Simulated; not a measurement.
**Al2HF+ (doublet): one geometry, many settings**

What do other methods and options give for Al2HF+ (doublet) at this geometry, and how long do they take?

Computed with an electronic-structure code, Gaussian basis. Level: the settings change from run to run.

19 further runs of the same task are left out: 8 that didn't finish, 11 set aside as unsound or not needed.

## Step 1: The system

The geometry is a PBE0/def2-TZVP stationary point (not a proven minimum) of the parent state, kept for this charge and spin.

4 atoms, charge 1, spin multiplicity 2.

Atoms are counted from 1 here; the program's logs count them from 0.

Bond lengths: Al1–Al2 2.671 Å, Al1–H4 1.800 Å, Al2–F3 1.660 Å. Angles: Al2–Al1–H4 48.0°, Al1–Al2–F3 148.2°.

## Step 2: BCCD(T) on UHF/6-31G*

Contents of in.yaml:

```yaml
crystal:
  periodic: [false, false, false]
  atoms:
    - {symbol: Al, position_ang: [0.000000, 0.086032, 2.051632]}
    - {symbol: Al, position_ang: [0.000000, -0.340512, -0.585065]}
    - {symbol: F, position_ang: [0.000000, 0.297062, -2.117226]}
    - {symbol: H, position_ang: [0.000000, 1.212928, 0.648553]}
basis:
  gaussian: {orbitals: "6-31G*"}
total_charge: 1
magnetization: {spin_polarized: true, initial_magnetization: 1}
correlation: {method: bccd_t, electrons: valence}
```

Run with:

```
$ dft run in.yaml --threads 1 --pin off --events-out ev --progress --plain --max-ram 2393MiB
```

Standard output, cut to the lines that bear on the results:

```text
Functional definition: HF
  name "HF"
  cite "Fock, Z. Phys. 61, 126 (1930) doi:10.1007/BF01340294"
  parent pbe
[...]
487 factors; integrals over basis functions are off by at most 8.0e-4 eV
[...]
mean field -15879.89951460 eV, -583.5755433789 hartree, gradient 2.9e-6 eV, S^2 0.931181; 12 other end points of the search recorded, 0 dependent functions left out
determinant -15879.89951460 eV, -583.5755433789 hartree, with singles and doubles -15887.25797626 eV, -583.8459618572 hartree
determinant -15879.29588000 eV, -583.5533602165 hartree, with singles and doubles -15886.95132429 eV, -583.8346926053 hartree
determinant -15878.26938823 eV, -583.5156373401 hartree, with singles and doubles -15885.12076721 eV, -583.7674208734 hartree
determinant -15877.64080146 eV, -583.4925372021 hartree, with singles and doubles -15884.92518386 eV, -583.7602333179 hartree
determinant -15877.43865776 eV, -583.4851085584 hartree, with singles and doubles -15884.90242280 eV, -583.7593968642 hartree
determinant -15879.89951460 eV, -583.5755433789 hartree, with singles and doubles -15887.31462502 eV, -583.8480436610 hartree
determinant -15879.29588000 eV, -583.5533602165 hartree, with singles and doubles -15886.89852874 eV, -583.8327524046 hartree
11 core orbitals not correlated: weight in the atoms' cores, before any rotation towards them, 1.000 or more for the frozen orbitals, at most 0.000 for the correlated occupied ones
reference -15879.89951460 eV, -583.5755433789 hartree; 7, 6 occupied and 37, 38 virtual orbitals, 487 factors
second order -6.67896688 eV of doubles, -0.00000000 eV of singles
cycle   1  -7.45199067 eV  change   -3.7e-2 eV  update   4.3e-2
[...]
cycle  19  -7.39015483 eV  change   -3.2e-6 eV  update   6.5e-6
perturbative correction -0.21230021 eV, -0.0078018887 hartree
Total energy: -15887.50196963 eV, -583.8549284483 hartree
```

Wall time 38 s (1 thread of AMD EPYC, shared host).

From the report: ⟨S²⟩ of the determinant 0.931 (pure doublet: 0.75); correlation -7.6025 eV; largest double amplitude 0.07.

## Step 3: HF/def2-SVP

Edit in.yaml of step 2 so:

```diff
@@ -8,5 +8,7 @@
 basis:
-  gaussian: {orbitals: "6-31G*"}
+  gaussian: {orbitals: def2-SVP, point_charges: [{charge: 1.00, position_ang: [3.793, 0.162, 0.334]}]}
 total_charge: 1
-magnetization: {spin_polarized: true, initial_magnetization: 1}
-correlation: {method: bccd_t, electrons: valence}
+magnetization: {spin_polarized: false, initial_magnetization: 1}
+hamiltonian: {xc: hf}
+scf: {lower_state_search: full}
+output: {orbitals: {seedname: orbitals}}
```

The command is unchanged.

Standard output, cut to the lines that bear on the results:

```text
Functional definition: HF
  name "HF"
  cite "Fock, Z. Phys. 61, 126 (1930) doi:10.1007/BF01340294"
  parent pbe
[...]
496 factors; integrals over basis functions are off by at most 1.2e-3 eV
[...]
mean field -15870.19960337 eV, -583.2190782160 hartree, gradient 6.1e-5 eV, S^2 0.750000; 10 other end points of the search recorded, 0 dependent functions left out
reference -15870.19960337 eV, -583.2190782160 hartree; 18, 17 occupied and 37, 38 virtual orbitals, 496 factors
Total energy: -15870.19960337 eV, -583.2190782160 hartree
```

Wall time 8 s (1 thread of AMD EPYC, shared host).

## Step 4: CCSD/cc-pVDZ

Contents of in.yaml:

```yaml
crystal:
  periodic: [false, false, false]
  atoms:
    - {symbol: Al, position_ang: [0.000000, 0.086032, 2.051632]}
    - {symbol: Al, position_ang: [0.000000, -0.340512, -0.585065]}
    - {symbol: F, position_ang: [0.000000, 0.297062, -2.117226]}
    - {symbol: H, position_ang: [0.000000, 1.212928, 0.648553]}
basis:
  gaussian: {orbitals: cc-pVDZ}
total_charge: 1
magnetization: {spin_polarized: true, initial_magnetization: 1}
hamiltonian: {xc: {name: PBE}}
correlation: {method: ccsd, electrons: valence, diis_vectors: 1}
output: {forces: true}
```

The command is unchanged.

Standard output, cut to the lines that bear on the results:

```text
Functional definition: PBE
  name "PBE"
  cite "Perdew, Burke & Ernzerhof, Phys. Rev. Lett. 77, 3865 (1996) doi:10.1103/PhysRevLett.77.3865"
  parent pbe
[...]
533 factors; integrals over basis functions are off by at most 1.2e-3 eV
[...]
mean field -15908.99511696 eV, -584.6447870440 hartree, gradient 7.1e-6 eV, S^2 0.760326; 9 other end points of the search recorded, 0 dependent functions left out
11 core orbitals not correlated: weight in the atoms' cores, before any rotation towards them, 1.000 or more for the frozen orbitals, at most 0.000 for the correlated occupied ones
reference -15879.74916971 eV, -583.5700183062 hartree; 7, 6 occupied and 37, 38 virtual orbitals, 533 factors
second order -8.18584730 eV of doubles, -0.55921795 eV of singles
cycle   1  -8.30552004 eV  change    4.1e-1 eV  update   1.4e-1
[...]
cycle  33  -8.85416939 eV  change   -7.8e-9 eV  update   9.9e-8
[...]
Total energy: -15888.60333910 eV, -583.8954030296 hartree
Atom 0 at     0.000000     0.086032     2.051632 Å, force     0.000000    -0.383712     1.848558 eV/Å
Atom 1 at     0.000000    -0.340512    -0.585065 Å, force    -0.000000     1.405448    -0.076106 eV/Å
Atom 2 at     0.000000     0.297062    -2.117226 Å, force    -0.000000    -0.223982    -0.340909 eV/Å
Atom 3 at     0.000000     1.212928     0.648553 Å, force    -0.000000    -0.797754    -1.431543 eV/Å
Dipole moment:     0.000000    -0.289843     0.957890 e Å
```

Wall time 52 s (1 thread of AMD EPYC, shared host).

From the report: ⟨S²⟩ of the determinant 0.760 (pure doublet: 0.75); correlation -8.8542 eV; T1 0.027; largest double amplitude 0.07. The orbitals are Kohn-Sham ones, so correlation energy and T1 don't compare with those on Hartree-Fock orbitals.

## Step 5: All runs side by side

Where basis and cores are those of an earlier UCCSDT(Q)/cc-pVDZ run (-15889.0271 eV), and the state is the same kind, the miss against it is given.

```
                              level  correlated  functions  energy (eV)  from UCCSDT(Q) (meV)  time
              BCCD(T) on UHF/6-31G*     valence         55  -15887.5020                        38 s
HF/def2-SVP (beside a point charge)                     55  -15870.1996                         8 s
     CCSD/cc-pVDZ (on PBE orbitals)     valence         55  -15888.6033                 423.7  52 s
```

## Step 6: Summary of results

| quantity | value |
| --- | --- |
| runs | 3 |
| quickest | HF/def2-SVP (beside a point charge), 8 s |
| slowest | CCSD/cc-pVDZ (on PBE orbitals), 52 s |

What this shows: Total energies in different bases, with other cores or another treatment of relativity can't be set against each other. CCSD/cc-pVDZ (on PBE orbitals) took 7 times as long as HF/def2-SVP (beside a point charge); the jobs differ in more than the method. Cores frozen from Kohn-Sham orbitals shift the total energy.
